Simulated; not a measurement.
# AlN (triplet): wave-function methods side by side at distance Al1–N2 = 2.917 Å, 6-31G

How much of the correlation energy of AlN (triplet) does each wave-function method recover here?

Program: an electronic-structure code, Gaussian basis. Level of theory: 6-31G, core rule «outside noble gas», up to 6 orbitals frozen. These are calculated values, not measurements.

Plan: UHF; CCSD(T) on ROHF; CCSD(T) on UHF; BCCD(T) on ROHF; CISD; CCSDT(Q) on ROHF; CCSDT(Q) on UHF; CISDTQ; CCSDTQ on ROHF; CCSDTQ on UHF; CASSCF and MRCISD+Q, 4 electrons in 4 orbitals; CASSCF and NEVPT2, 4 electrons in 4 orbitals; CASSCF and MRCISD+Q, 8 electrons in 8 orbitals; CASSCF and NEVPT2, 8 electrons in 8 orbitals; Full CI.

19 further runs of the same task are left out: 2 for a known fault of the program, 11 that didn't finish, 6 set aside as unsound or not needed.

## (1) What is computed

The geometry derives from a PBE0/def2-TZVP stationary point (not a proven minimum). One bond is set to the value named and the two fragments are kept rigid.

2 atoms, charge 0, spin multiplicity 3.

Atoms are counted from 1 here; the program's logs count them from 0.

No contacts short enough for the rule that draws bonds.

As a file:

```xyz
2

Al    0.0000    0.0000    0.0000
N     0.0000    0.0000    2.9170
```

In the tables R marks a restricted open-shell determinant and U an unrestricted one; 'valence' is the active space of 8 electrons in 8 orbitals; 'pair' is the active space of 4 electrons in 4 orbitals; energies count from the table's Hartree-Fock row.

## (2) UHF

in.yaml

```yaml
crystal:
  periodic: [false, false, false]
  atoms:
    - {symbol: Al, position_ang: [0.000000, 0.000000, 0.000000]}
    - {symbol: N, position_ang: [0.000000, 0.000000, 2.917000]}
basis:
  gaussian: {orbitals: 6-31G}
magnetization: {spin_polarized: true, initial_magnetization: 2}
hamiltonian: {xc: hf}
output: {orbitals: {seedname: orbitals}}
```

The run is started by

```console
dft run in.yaml --threads 1 --pin off --events-out ev --progress --plain --max-ram 2393MiB
```

The log of the run:

```text
Functional definition: HF
  name "HF"
  cite "Fock, Z. Phys. 61, 126 (1930) doi:10.1007/BF01340294"
  parent pbe
  exchange = exact_x
  correlation = 0
270 factors; integrals over basis functions are off by at most 1.9e-4 eV
mean field evaluation 1: about -8058.1391 eV, gradient 1.2e1 eV
mean field evaluation 2: about -8058.1652 eV, gradient 1.2e1 eV
mean field evaluation 4: about -8059.9493 eV, gradient 2.9e0 eV
mean field evaluation 8: about -8060.9430 eV, gradient 7.2e-1 eV
mean field evaluation 16: about -8060.9520 eV, gradient 1.8e-5 eV
mean field evaluation 32: about -8061.0106 eV, gradient 4.5e-4 eV
mean field evaluation 64: about -8060.9506 eV, gradient 1.0e-1 eV
mean field evaluation 96: about -8058.3250 eV, gradient 1.2e0 eV
mean field evaluation 128: about -8058.9816 eV, gradient 2.7e-1 eV
mean field evaluation 160: about -8060.9520 eV, gradient 2.9e-3 eV
mean field evaluation 192: about -8048.8006 eV, gradient 1.8e1 eV
mean field -8061.01056563 eV, -296.2366743377 hartree, gradient 1.1e-6 eV, S^2 2.993917; 3 other end points of the search recorded, 0 dependent functions left out
reference -8061.01056563 eV, -296.2366743377 hartree; 11, 9 occupied and 11, 13 virtual orbitals, 270 factors
Total energy: -8061.01056563 eV, -296.2366743377 hartree
```

Wall time 0.33 s (1 thread of Arm Neoverse V1, shared host).

From the report: ⟨S²⟩ of the determinant 2.994 (pure triplet: 2.00). The determinant is far from a pure spin state, so its energy mixes those of several spin states (harmless only where they are near-degenerate, as at dissociation).

## (3) CCSD(T) on ROHF

in.yaml

```yaml
crystal:
  periodic: [false, false, false]
  atoms:
    - {symbol: Al, position_ang: [0.000000, 0.000000, 0.000000]}
    - {symbol: N, position_ang: [0.000000, 0.000000, 2.917000]}
basis:
  gaussian: {orbitals: 6-31G}
magnetization: {spin_polarized: false, initial_magnetization: 2}
correlation: {method: ccsd_t, electrons: outside_noble_gas}
output: {forces: true}
```

The command is unchanged.

The log of the run, cut to the lines that bear on the results:

```text
Functional definition: HF
  name "HF"
  cite "Fock, Z. Phys. 61, 126 (1930) doi:10.1007/BF01340294"
  parent pbe
[...]
270 factors; integrals over basis functions are off by at most 1.9e-4 eV
[...]
mean field -8059.51450918 eV, -296.1816952772 hartree, gradient 1.4e-6 eV, S^2 2.000000; 16 other end points of the search recorded, 0 dependent functions left out
[...]
determinant -8059.51450918 eV, -296.1816952772 hartree, with singles and doubles -8063.11294517 eV, -296.3139353609 hartree
determinant -8058.44222964 eV, -296.1422897310 hartree, with singles and doubles -8062.54017882 eV, -296.2928865857 hartree
determinant -8057.14369553 eV, -296.0945694826 hartree, with singles and doubles -8059.63872424 eV, -296.1862600964 hartree
determinant -8057.08002844 eV, -296.0922297600 hartree, with singles and doubles -8059.62899386 eV, -296.1859025116 hartree
[...]
determinant -8059.51450918 eV, -296.1816952772 hartree, with singles and doubles -8063.12716954 eV, -296.3144580968 hartree
unrestricted determinant -8061.01056563 eV, -296.2366743377 hartree, S^2 2.9939
6 core orbitals not correlated: weight in the atoms' cores, before any rotation towards them, 1.000 or more for the frozen orbitals, at most 0.000 for the correlated occupied ones
reference -8059.51450918 eV, -296.1816952772 hartree; 5, 3 occupied and 11, 13 virtual orbitals, 270 factors
second order -2.52125332 eV of doubles, -0.05223163 eV of singles
cycle   1  -3.61265869 eV  change    1.7e-6 eV  update   2.2e-6
[...]
cycle   4  -3.61265719 eV  change    1.3e-7 eV  update   3.7e-7
perturbative correction -0.09656942 eV, -0.0035488608 hartree
[...]
Total energy: -8063.22373579 eV, -296.3180068410 hartree
Atom 0 at     0.000000     0.000000     0.000000 Å, force     0.000000    -0.000000     0.901419 eV/Å
Atom 1 at     0.000000     0.000000     2.917000 Å, force    -0.000000     0.000000    -0.901419 eV/Å
Dipole moment:    -0.000000    -0.000000    -0.504841 e Å
```

It took 2.2 s on 1 thread of Arm Neoverse V1, shared host.

From the report: correlation -3.7092 eV; T1 0.090; largest double amplitude 0.23.

## (4) CCSD(T) on UHF

Edit in.yaml of step 3 so:

```diff
@@ -7,3 +7,3 @@
   gaussian: {orbitals: 6-31G}
-magnetization: {spin_polarized: false, initial_magnetization: 2}
+magnetization: {spin_polarized: true, initial_magnetization: 2}
 correlation: {method: ccsd_t, electrons: outside_noble_gas}
```

The command is unchanged.

The log of the run, cut to the lines that bear on the results:

```text
Functional definition: HF
  name "HF"
  cite "Fock, Z. Phys. 61, 126 (1930) doi:10.1007/BF01340294"
  parent pbe
[...]
270 factors; integrals over basis functions are off by at most 1.9e-4 eV
[...]
mean field -8061.01056563 eV, -296.2366743377 hartree, gradient 4.4e-8 eV, S^2 2.993917; 17 other end points of the search recorded, 0 dependent functions left out
determinant -8061.01056563 eV, -296.2366743377 hartree, with singles and doubles -8062.84878800 eV, -296.3042277637 hartree
determinant -8060.95201263 eV, -296.2345225545 hartree, with singles and doubles -8063.10239149 eV, -296.3135475201 hartree
determinant -8059.42335694 eV, -296.1783454942 hartree, with singles and doubles -8062.88464107 eV, -296.3055453400 hartree
determinant -8059.09482039 eV, -296.1662719986 hartree, with singles and doubles -8061.83120602 eV, -296.2668323157 hartree
[...]
determinant -8059.42335694 eV, -296.1783454942 hartree, with singles and doubles -8063.07562236 eV, -296.3125637727 hartree
6 core orbitals not correlated: weight in the atoms' cores, before any rotation towards them, 1.000 or more for the frozen orbitals, at most 0.000 for the correlated occupied ones
reference -8060.95201263 eV, -296.2345225545 hartree; 5, 3 occupied and 11, 13 virtual orbitals, 270 factors
second order -1.38634677 eV of doubles, -0.00000000 eV of singles
cycle   1  -2.21618865 eV  change   -2.6e-7 eV  update   4.3e-6
[...]
cycle   4  -2.21618204 eV  change    2.3e-6 eV  update   9.1e-7
perturbative correction -0.05335081 eV, -0.0019606062 hartree
[...]
Total energy: -8063.22154547 eV, -296.3179263483 hartree
Atom 0 at     0.000000     0.000000     0.000000 Å, force    -0.000000    -0.000000     0.929286 eV/Å
Atom 1 at     0.000000     0.000000     2.917000 Å, force    -0.000000     0.000000    -0.929286 eV/Å
Dipole moment:     0.000000    -0.000000    -0.504167 e Å
```

It took 2.4 s on 1 thread of Arm Neoverse V1, shared host.

From the report: ⟨S²⟩ of the determinant 2.813 (pure triplet: 2.00); correlation -2.2695 eV; T1 0.073; largest double amplitude 0.18. The determinant is far from a pure spin state, so its energy mixes those of several spin states (harmless only where they are near-degenerate, as at dissociation).

## (5) BCCD(T) on ROHF

in.yaml

```yaml
crystal:
  periodic: [false, false, false]
  atoms:
    - {symbol: Al, position_ang: [0.000000, 0.000000, 0.000000]}
    - {symbol: N, position_ang: [0.000000, 0.000000, 2.917000]}
basis:
  gaussian: {orbitals: 6-31G}
magnetization: {spin_polarized: false, initial_magnetization: 2}
correlation: {method: bccd_t, electrons: outside_noble_gas}
```

Same command.

The log of the run, cut to the lines that bear on the results:

```text
Functional definition: HF
  name "HF"
  cite "Fock, Z. Phys. 61, 126 (1930) doi:10.1007/BF01340294"
  parent pbe
[...]
270 factors; integrals over basis functions are off by at most 1.9e-4 eV
[...]
mean field -8059.51450918 eV, -296.1816952772 hartree, gradient 1.4e-6 eV, S^2 2.000000; 16 other end points of the search recorded, 0 dependent functions left out
[...]
determinant -8059.51450918 eV, -296.1816952772 hartree, with singles and doubles -8063.11294517 eV, -296.3139353609 hartree
determinant -8058.44222964 eV, -296.1422897310 hartree, with singles and doubles -8062.54017882 eV, -296.2928865857 hartree
determinant -8057.14369553 eV, -296.0945694826 hartree, with singles and doubles -8059.63872424 eV, -296.1862600964 hartree
determinant -8057.08002844 eV, -296.0922297600 hartree, with singles and doubles -8059.62899386 eV, -296.1859025116 hartree
[...]
determinant -8058.98668613 eV, -296.1622981380 hartree, with singles and doubles -8063.12463388 eV, -296.3143649130 hartree
determinant -8058.98668613 eV, -296.1622981380 hartree, with singles and doubles -8063.13435660 eV, -296.3147222161 hartree
determinant -8059.51450918 eV, -296.1816952772 hartree, with singles and doubles -8063.12716954 eV, -296.3144580968 hartree
unrestricted determinant -8061.01056563 eV, -296.2366743377 hartree, S^2 2.9939
6 core orbitals not correlated: weight in the atoms' cores, before any rotation towards them, 1.000 or more for the frozen orbitals, at most 0.000 for the correlated occupied ones
reference -8059.51450918 eV, -296.1816952772 hartree; 5, 3 occupied and 11, 13 virtual orbitals, 270 factors
second order -2.52125332 eV of doubles, -0.05223163 eV of singles
cycle   1  -3.63089562 eV  change   -1.8e-2 eV  update   5.4e-2
[...]
cycle  17  -3.63490891 eV  change    1.4e-6 eV  update   7.9e-6
perturbative correction -0.06642209 eV, -0.0024409666 hartree
Total energy: -8063.21584018 eV, -296.3177166825 hartree
```

Run time: 2.2 s. Hardware: 1 thread of Arm Neoverse V1, shared host.

From the report: correlation -3.7013 eV; largest double amplitude 0.14.

## (6) CISD

Edit in.yaml of step 5 so:

```diff
@@ -8,2 +8,2 @@
 magnetization: {spin_polarized: false, initial_magnetization: 2}
-correlation: {method: bccd_t, electrons: outside_noble_gas}
+correlation: {active_space: {ras: {orbitals: [3, 2, 11], electrons: 8, max_holes: 2, max_particles: 2}, fixed_orbitals: true}}
```

The command is unchanged.

The log of the run, cut to the lines that bear on the results:

```text
Functional definition: HF
  name "HF"
  cite "Fock, Z. Phys. 61, 126 (1930) doi:10.1007/BF01340294"
  parent pbe
[...]
270 factors; integrals over basis functions are off by at most 1.9e-4 eV
[...]
mean field -8059.51450918 eV, -296.1816952772 hartree, gradient 1.4e-6 eV, S^2 2.000000; 11 other end points of the search recorded, 0 dependent functions left out
reference -8059.51450918 eV, -296.1816952772 hartree; 11, 9 occupied and 11, 13 virtual orbitals, 270 factors
state -8062.80528509 eV, -296.3026290613 hartree
Total energy: -8062.80528509 eV, -296.3026290613 hartree
```

Run time: 0.9 s. Hardware: 1 thread of Arm Neoverse V1, shared host.

From the report: 2,750 determinants.

## (7) CCSDT(Q) on ROHF

Edit in.yaml of step 6 so:

```diff
@@ -8,2 +8,2 @@
 magnetization: {spin_polarized: false, initial_magnetization: 2}
-correlation: {active_space: {ras: {orbitals: [3, 2, 11], electrons: 8, max_holes: 2, max_particles: 2}, fixed_orbitals: true}}
+correlation: {method: ccsdt_q, electrons: outside_noble_gas}
```

The command is unchanged.

The log of the run, cut to the lines that bear on the results:

```text
Functional definition: HF
  name "HF"
  cite "Fock, Z. Phys. 61, 126 (1930) doi:10.1007/BF01340294"
  parent pbe
[...]
448 factors; integrals over basis functions are off by at most 3.3e-8 eV
[...]
mean field -8059.51452803 eV, -296.1816959701 hartree, gradient 1.6e-6 eV, S^2 2.000000; 16 other end points of the search recorded, 0 dependent functions left out
[...]
determinant -8059.51452803 eV, -296.1816959701 hartree, with singles and doubles -8063.11297069 eV, -296.3139362985 hartree
determinant -8058.44226721 eV, -296.1422911114 hartree, with singles and doubles -8062.54014974 eV, -296.2928855171 hartree
determinant -8057.14377612 eV, -296.0945724442 hartree, with singles and doubles -8059.63881186 eV, -296.1862633165 hartree
determinant -8057.08011724 eV, -296.0922330236 hartree, with singles and doubles -8059.62909017 eV, -296.1859060510 hartree
[...]
determinant -8058.98670136 eV, -296.1622986976 hartree, with singles and doubles -8063.12466288 eV, -296.3143659785 hartree
determinant -8058.98670136 eV, -296.1622986976 hartree, with singles and doubles -8063.13438337 eV, -296.3147231999 hartree
determinant -8059.51452803 eV, -296.1816959701 hartree, with singles and doubles -8063.12719644 eV, -296.3144590854 hartree
unrestricted determinant -8061.01059600 eV, -296.2366754539 hartree, S^2 2.9939
6 core orbitals not correlated: weight in the atoms' cores, before any rotation towards them, 1.000 or more for the frozen orbitals, at most 0.000 for the correlated occupied ones
reference -8059.51452803 eV, -296.1816959701 hartree; 5, 3 occupied and 11, 13 virtual orbitals, 448 factors
second order -2.52128559 eV of doubles, -0.05222970 eV of singles
cycle   1  -2.99735211 eV  change   -4.2e-1 eV  update   1.3e-1
[...]
cycle  33  -3.73310595 eV  change   -2.3e-7 eV  update   2.3e-7
perturbative correction -0.01150096 eV, -0.0004226526 hartree
Total energy: -8063.25913495 eV, -296.3193077361 hartree
```

Run time: 4.9 s. Hardware: 1 thread of Arm Neoverse V1, shared host.

From the report: correlation -3.7446 eV; T1 0.081; largest double amplitude 0.26.

## (8) CCSDT(Q) on UHF

Edit in.yaml of step 7 so:

```diff
@@ -7,3 +7,3 @@
   gaussian: {orbitals: 6-31G}
-magnetization: {spin_polarized: false, initial_magnetization: 2}
+magnetization: {spin_polarized: true, initial_magnetization: 2}
 correlation: {method: ccsdt_q, electrons: outside_noble_gas}
```

Launched as before.

The log of the run, cut to the lines that bear on the results:

```text
Functional definition: HF
  name "HF"
  cite "Fock, Z. Phys. 61, 126 (1930) doi:10.1007/BF01340294"
  parent pbe
[...]
448 factors; integrals over basis functions are off by at most 3.3e-8 eV
[...]
mean field -8061.01059600 eV, -296.2366754539 hartree, gradient 4.5e-8 eV, S^2 2.993914; 17 other end points of the search recorded, 0 dependent functions left out
determinant -8061.01059600 eV, -296.2366754539 hartree, with singles and doubles -8062.84882264 eV, -296.3042290366 hartree
determinant -8060.95204253 eV, -296.2345236533 hartree, with singles and doubles -8063.10241573 eV, -296.3135484111 hartree
determinant -8059.42340922 eV, -296.1783474156 hartree, with singles and doubles -8062.88441440 eV, -296.3055370097 hartree
determinant -8059.09489751 eV, -296.1662748327 hartree, with singles and doubles -8061.83127988 eV, -296.2668350300 hartree
[...]
determinant -8061.01059600 eV, -296.2366754539 hartree, with singles and doubles -8062.85957049 eV, -296.3046240130 hartree
determinant -8060.95204253 eV, -296.2345236533 hartree, with singles and doubles -8063.16822591 eV, -296.3159668903 hartree
determinant -8059.42340922 eV, -296.1783474156 hartree, with singles and doubles -8063.07562610 eV, -296.3125639103 hartree
6 core orbitals not correlated: weight in the atoms' cores, before any rotation towards them, 1.000 or more for the frozen orbitals, at most 0.000 for the correlated occupied ones
reference -8060.95204253 eV, -296.2345236533 hartree; 5, 3 occupied and 11, 13 virtual orbitals, 448 factors
second order -1.38635453 eV of doubles, -0.00000000 eV of singles
cycle   1  -1.74513927 eV  change   -3.6e-1 eV  update   7.6e-2
[...]
cycle  34  -2.30226989 eV  change   -3.5e-7 eV  update   1.9e-7
perturbative correction -0.00594777 eV, -0.0002185766 hartree
Total energy: -8063.26026018 eV, -296.3193490877 hartree
```

Wall time 5.5 s (1 thread of Arm Neoverse V1, shared host).

From the report: ⟨S²⟩ of the determinant 2.813 (pure triplet: 2.00); correlation -2.3082 eV; T1 0.085; largest double amplitude 0.24. The determinant is far from a pure spin state, so its energy mixes those of several spin states (harmless only where they are near-degenerate, as at dissociation).

## (9) CISDTQ

in.yaml

```yaml
crystal:
  periodic: [false, false, false]
  atoms:
    - {symbol: Al, position_ang: [0.000000, 0.000000, 0.000000]}
    - {symbol: N, position_ang: [0.000000, 0.000000, 2.917000]}
basis:
  gaussian: {orbitals: 6-31G}
magnetization: {spin_polarized: false, initial_magnetization: 2}
correlation: {active_space: {ras: {orbitals: [3, 2, 11], electrons: 8, max_holes: 4, max_particles: 4}, fixed_orbitals: true}}
```

The command is unchanged.

The log of the run, cut to the lines that bear on the results:

```text
Functional definition: HF
  name "HF"
  cite "Fock, Z. Phys. 61, 126 (1930) doi:10.1007/BF01340294"
  parent pbe
[...]
270 factors; integrals over basis functions are off by at most 1.9e-4 eV
[...]
mean field -8059.51450918 eV, -296.1816952772 hartree, gradient 1.4e-6 eV, S^2 2.000000; 11 other end points of the search recorded, 0 dependent functions left out
reference -8059.51450918 eV, -296.1816952772 hartree; 11, 9 occupied and 11, 13 virtual orbitals, 270 factors
state -8063.24352822 eV, -296.3187341992 hartree
Total energy: -8063.24352822 eV, -296.3187341992 hartree
```

Run time: 3.8 s. Hardware: 1 thread of Arm Neoverse V1, shared host.

From the report: 142,604 determinants.

## (10) CCSDTQ on ROHF

Edit in.yaml of step 9 so:

```diff
@@ -8,2 +8,2 @@
 magnetization: {spin_polarized: false, initial_magnetization: 2}
-correlation: {active_space: {ras: {orbitals: [3, 2, 11], electrons: 8, max_holes: 4, max_particles: 4}, fixed_orbitals: true}}
+correlation: {method: ccsdtq, electrons: outside_noble_gas}
```

The command is unchanged.

The log of the run, cut to the lines that bear on the results:

```text
Functional definition: HF
  name "HF"
  cite "Fock, Z. Phys. 61, 126 (1930) doi:10.1007/BF01340294"
  parent pbe
[...]
448 factors; integrals over basis functions are off by at most 3.3e-8 eV
[...]
mean field -8059.51452803 eV, -296.1816959701 hartree, gradient 1.6e-6 eV, S^2 2.000000; 16 other end points of the search recorded, 0 dependent functions left out
[...]
determinant -8059.51452803 eV, -296.1816959701 hartree, with singles and doubles -8063.11297069 eV, -296.3139362985 hartree
determinant -8058.44226721 eV, -296.1422911114 hartree, with singles and doubles -8062.54014974 eV, -296.2928855171 hartree
determinant -8057.14377612 eV, -296.0945724442 hartree, with singles and doubles -8059.63881186 eV, -296.1862633165 hartree
determinant -8057.08011724 eV, -296.0922330236 hartree, with singles and doubles -8059.62909017 eV, -296.1859060510 hartree
[...]
determinant -8058.98670136 eV, -296.1622986976 hartree, with singles and doubles -8063.12466288 eV, -296.3143659785 hartree
determinant -8058.98670136 eV, -296.1622986976 hartree, with singles and doubles -8063.13438337 eV, -296.3147231999 hartree
determinant -8059.51452803 eV, -296.1816959701 hartree, with singles and doubles -8063.12719644 eV, -296.3144590854 hartree
unrestricted determinant -8061.01059600 eV, -296.2366754539 hartree, S^2 2.9939
6 core orbitals not correlated: weight in the atoms' cores, before any rotation towards them, 1.000 or more for the frozen orbitals, at most 0.000 for the correlated occupied ones
reference -8059.51452803 eV, -296.1816959701 hartree; 5, 3 occupied and 11, 13 virtual orbitals, 448 factors
second order -2.52128559 eV of doubles, -0.05222970 eV of singles
cycle   1  -2.99735211 eV  change   -4.2e-1 eV  update   1.3e-1
[...]
cycle  36  -3.74470900 eV  change   -2.7e-7 eV  update   6.8e-7
Total energy: -8063.25923703 eV, -296.3193114875 hartree
```

Run time: 31 s. Hardware: 1 thread of Arm Neoverse V1, shared host.

From the report: correlation -3.7447 eV; T1 0.080; largest double amplitude 0.27.

(Part 1 of 2 ends here.)
